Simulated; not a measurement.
With PBE+D3(BJ) (plane waves, PAW), Tl in the hcp (Mg type) structure (P6_3/mmc) relaxes to a = 3.493 Å, c = 5.589 Å. Tl has 12 nearest neighbours from 3.45 Å (anticuboctahedral).

Electronic character: metallic (no gap).

Measured, for comparison: V (Å³/atom) 27.99 [static lattice; 0 K; as given in K. Lejaeghere, V. Van Speybroeck, G. Van Oost et al., Critical reviews in solid state and materials sciences (2013), arXiv:1204.2733] against 29.54. The calculation is for a static lattice.

The PBE+D3(BJ) relaxation kept the symmetry of its start. The pairwise dispersion correction was not fitted to metals. Axis ratios of metals converge slowly with the k-mesh, so a and c are less sure than the volume. Spin–orbit coupling is left out wherever it is not named.

Potentials: the later of the program's two PAW sets.
